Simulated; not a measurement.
# Al₂H₂ (triplet): correlated methods under varied settings at scale of all distances = 1.293

Aim: run Al₂H₂ (triplet) at one geometry under a spread of methods and options, and see what each costs and gives.

The runs use an electronic-structure code, Gaussian basis; the settings change from run to run.

17 further runs of the same task are left out: 12 that didn't finish, 5 set aside as unsound or not needed.

## Step 1: What is computed

The geometry derives from a PBE0/def2-TZVP stationary point (not a proven minimum). All distances are scaled together.

4 atoms, charge 0, spin multiplicity 3.

Atoms are counted from 1 here; the program's logs count them from 0.

No contacts short enough for the rule that draws bonds.

## Step 2: CASSCF(6,4)/6-31G

in.yaml reads:

```yaml
crystal:
  periodic: [false, false, false]
  atoms:
    - {symbol: Al, position_ang: [0.000000, 0.000000, -1.552838]}
    - {symbol: Al, position_ang: [0.000000, 0.000000, 1.737976]}
    - {symbol: H, position_ang: [0.000000, 1.833991, -2.477980]}
    - {symbol: H, position_ang: [0.000000, -1.833991, -2.477980]}
basis:
  gaussian: {orbitals: 6-31G}
magnetization: {spin_polarized: false, initial_magnetization: 2}
correlation: {active_space: {window: {electrons: 6, orbitals: 4}, states: [{multiplicity: 3, weights: [0.5, 0.5, 0.5, 1]}], root: 2}}
accuracy: high
scf: {lower_state_search: off}
```

The run is started by

```sh
$ dft run in.yaml --threads 1 --pin off --events-out ev --progress --plain --max-ram 2393MiB
```

Output:

```text
Functional definition: HF
  name "HF"
  cite "Fock, Z. Phys. 61, 126 (1930) doi:10.1007/BF01340294"
  parent pbe
  exchange = exact_x
  correlation = 0
these checks for a lower state are left out or cut short: stability, starts, cluster_reference, orbital_swaps, neighbouring_geometries, increment
643 factors; integrals over basis functions are off by at most 3.9e-9 eV
mean field evaluation 1: about -13190.7375 eV, gradient 6.4e0 eV
mean field evaluation 2: about -13190.7394 eV, gradient 6.4e0 eV
mean field evaluation 4: about -13191.7267 eV, gradient 1.3e0 eV
mean field evaluation 8: about -13191.8664 eV, gradient 1.4e-1 eV
mean field evaluation 16: about -13191.8672 eV, gradient 5.4e-9 eV
mean field -13191.86724007 eV, -484.7921793039 hartree, gradient 1.8e-8 eV, S^2 2.000000; 0 other end points of the search recorded, 0 dependent functions left out
reference -13191.86724007 eV, -484.7921793039 hartree; 15, 13 occupied and 15, 17 virtual orbitals, 643 factors
state -13191.79923072 eV, -484.7896800064 hartree
state -13187.74193280 eV, -484.6405770580 hartree
state -13187.63890213 eV, -484.6367907506 hartree
state -13186.56682700 eV, -484.5973927162 hartree
Total energy: -13187.63890213 eV, -484.6367907506 hartree
Checks for a lower state left out: stability, starts, cluster_reference, orbital_swaps, neighbouring_geometries, increment
```

Run time: 0.42 s. Hardware: 1 thread of Arm Neoverse V1, shared host.

From the report: 16 determinants; active occupations (of the averaged states) 1.80, 1.40, 1.40, 1.40.

## Step 3: MP2 on UHF/def2-mTZVP

in.yaml reads:

```yaml
crystal:
  periodic: [false, false, false]
  atoms:
    - {symbol: Al, position_ang: [0.000000, 0.000000, -1.552838]}
    - {symbol: Al, position_ang: [0.000000, 0.000000, 1.737976]}
    - {symbol: H, position_ang: [0.000000, 1.833991, -2.477980]}
    - {symbol: H, position_ang: [0.000000, -1.833991, -2.477980]}
basis:
  gaussian: {orbitals: def2-mTZVP}
magnetization: {spin_polarized: true, initial_magnetization: 2}
correlation: {method: mp2, electrons: all}
```

The command is unchanged.

Output:

```text
Functional definition: HF
  name "HF"
  cite "Fock, Z. Phys. 61, 126 (1930) doi:10.1007/BF01340294"
  parent pbe
  exchange = exact_x
  correlation = 0
458 factors; integrals over basis functions are off by at most 5.6e-4 eV
mean field evaluation 1: about -13191.6107 eV, gradient 6.8e0 eV
mean field evaluation 2: about -13191.6905 eV, gradient 6.9e0 eV
mean field evaluation 4: about -13192.9811 eV, gradient 1.6e0 eV
mean field evaluation 8: about -13193.2160 eV, gradient 3.7e-1 eV
mean field evaluation 16: about -13193.2330 eV, gradient 5.2e-6 eV
mean field evaluation 32: about -13193.1584 eV, gradient 7.7e-1 eV
mean field evaluation 64: about -13192.9421 eV, gradient 1.6e0 eV
mean field evaluation 96: about -13193.0691 eV, gradient 6.7e-1 eV
mean field -13193.23301936 eV, -484.8423707668 hartree, gradient 5.2e-6 eV, S^2 2.110048; 12 other end points of the search recorded, 0 dependent functions left out
reference -13193.23301936 eV, -484.8423707668 hartree; 15, 13 occupied and 35, 37 virtual orbitals, 458 factors
second order -5.95540770 eV of doubles, -0.00000000 eV of singles
Total energy: -13199.18842706 eV, -485.0612279631 hartree
```

It took 1.1 s on 1 thread of Arm Neoverse V1, shared host.

From the report: ⟨S²⟩ of the determinant 2.110 (pure triplet: 2.00).

## Step 4: CCSDT(Q)/STO-3G

Edit in.yaml of step 3 so:

```diff
@@ -8,4 +8,5 @@
 basis:
-  gaussian: {orbitals: def2-mTZVP}
+  gaussian: {orbitals: STO-3G}
 magnetization: {spin_polarized: true, initial_magnetization: 2}
-correlation: {method: mp2, electrons: all}
+hamiltonian: {xc: {name: r2SCAN}}
+correlation: {method: ccsdt_q, electrons: valence}
```

Same command.

Output, shortened:

```text
Functional definition: r2SCAN
  name "r2SCAN"
  cite "Furness, Kaplan, Ning, Perdew & Sun, J. Phys. Chem. Lett. 11, 8208 (2020) doi:10.1021/acs.jpclett.0c02405"
  cite "Furness, Kaplan, Ning, Perdew & Sun, J. Phys. Chem. Lett. 11, 9248 (2020) doi:10.1021/acs.jpclett.0c03077"
  parent r2scan
[...]
312 factors; integrals over basis functions are off by at most 3.1e-8 eV
[...]
mean field -13055.03917153 eV, -479.7638405305 hartree, gradient 6.9e-6 eV, S^2 2.014471; 15 other end points of the search recorded, 0 dependent functions left out
10 core orbitals not correlated: weight in the atoms' cores, before any rotation towards them, 0.999 or more for the frozen orbitals, at most 0.000 for the correlated occupied ones
reference -13027.85697506 eV, -478.7649132348 hartree; 5, 3 occupied and 5, 7 virtual orbitals, 312 factors
second order -1.81939681 eV of doubles, -0.44807673 eV of singles
cycle   1  -2.65750359 eV  change   -7.4e-1 eV  update   1.2e-1
[...]
cycle  24  -3.55984159 eV  change    5.5e-7 eV  update   2.1e-7
perturbative correction -0.00117663 eV, -0.0000432405 hartree
WARN: these amplitudes may be one of several solutions (largest doubles amplitude 0.11, level shift 2.58 eV)
Total energy: -13031.41799328 eV, -478.8957782407 hartree
```

Wall time 16 s (1 thread of Arm Neoverse V1, shared host).

From the report: ⟨S²⟩ of the determinant 2.014 (pure triplet: 2.00); correlation -3.5610 eV; T1 0.102; largest double amplitude 0.11. The orbitals are Kohn-Sham ones, so correlation energy and T1 don't compare with those on Hartree-Fock orbitals. The report flags that the cluster equations may have other roots.

## Step 5: CCSD(T) on ROHF/def2-SVP

Edit in.yaml of step 4 so:

```diff
@@ -8,5 +8,5 @@
 basis:
-  gaussian: {orbitals: STO-3G}
-magnetization: {spin_polarized: true, initial_magnetization: 2}
-hamiltonian: {xc: {name: r2SCAN}}
-correlation: {method: ccsdt_q, electrons: valence}
+  gaussian: {orbitals: def2-SVP}
+magnetization: {spin_polarized: false, initial_magnetization: 2}
+correlation: {method: ccsd_t, electrons: all}
+output: {forces: true}
```

Launched as before.

Output, shortened:

```text
Functional definition: HF
  name "HF"
  cite "Fock, Z. Phys. 61, 126 (1930) doi:10.1007/BF01340294"
  parent pbe
[...]
418 factors; integrals over basis functions are off by at most 1.2e-3 eV
[...]
mean field -13188.71461760 eV, -484.6763225648 hartree, gradient 1.6e-6 eV, S^2 2.000000; 18 other end points of the search recorded, 0 dependent functions left out
[...]
determinant -13188.71461760 eV, -484.6763225648 hartree, with singles and doubles -13192.84082665 eV, -484.8279579508 hartree
determinant -13188.53721091 eV, -484.6698029892 hartree, with singles and doubles -13192.61824170 eV, -484.8197781048 hartree
determinant -13187.47113413 eV, -484.6306253905 hartree, with singles and doubles -13191.65136624 eV, -484.7842460870 hartree
determinant -13186.85142145 eV, -484.6078513692 hartree, with singles and doubles -13191.29418934 eV, -484.7711200779 hartree
[...]
determinant -13188.53721091 eV, -484.6698029892 hartree, with singles and doubles -13192.61747278 eV, -484.8197498472 hartree
reference -13188.71461760 eV, -484.6763225648 hartree; 15, 13 occupied and 31, 33 virtual orbitals, 418 factors
second order -3.03409085 eV of doubles, -0.06680614 eV of singles
cycle   1  -4.12474206 eV  change    4.9e-8 eV  update   1.5e-6
[...]
cycle   5  -4.12474161 eV  change    5.6e-8 eV  update   8.7e-8
perturbative correction -0.14341108 eV, -0.0052702599 hartree
[...]
Total energy: -13192.98277028 eV, -484.8331742829 hartree
Atom 0 at     0.000000     0.000000    -1.552838 Å, force     0.000000    -0.000000    -1.131867 eV/Å
Atom 1 at     0.000000     0.000000     1.737976 Å, force     0.000000     0.000000    -0.935397 eV/Å
Atom 2 at     0.000000     1.833991    -2.477980 Å, force     0.000000    -2.181701     1.033632 eV/Å
Atom 3 at     0.000000    -1.833991    -2.477980 Å, force    -0.000000     2.181701     1.033632 eV/Å
Dipole moment:    -0.000000    -0.000000     0.355493 e Å
```

Wall time 41 s (1 thread of Arm Neoverse V1, shared host).

From the report: correlation -4.2682 eV; T1 0.023; largest double amplitude 0.09.

## Step 6: All runs side by side

 † marks a result that the program doubts.

```csv
level,correlated,functions,energy (eV),time
"CASSCF(6,4)/6-31G (excited root 2 of an average)",,30,-13187.6389,0.42 s
MP2 on UHF/def2-mTZVP,all,50,-13199.1884,1.1 s
CCSDT(Q)/STO-3G (on r2SCAN orbitals) †,valence,20,-13031.4180,16 s
CCSD(T) on ROHF/def2-SVP,all,46,-13192.9828,41 s
```

## Step 7: What came out

| quantity | value |
| --- | --- |
| runs | 4 |
| quickest | CASSCF(6,4)/6-31G (excited root 2 of an average), 0.42 s |
| slowest | CCSD(T) on ROHF/def2-SVP, 41 s |

**Reading.** Total energies in different bases, with other cores or another treatment of relativity can't be set against each other. CCSD(T) on ROHF/def2-SVP took 98 times as long as CASSCF(6,4)/6-31G (excited root 2 of an average); the jobs differ in more than the method.
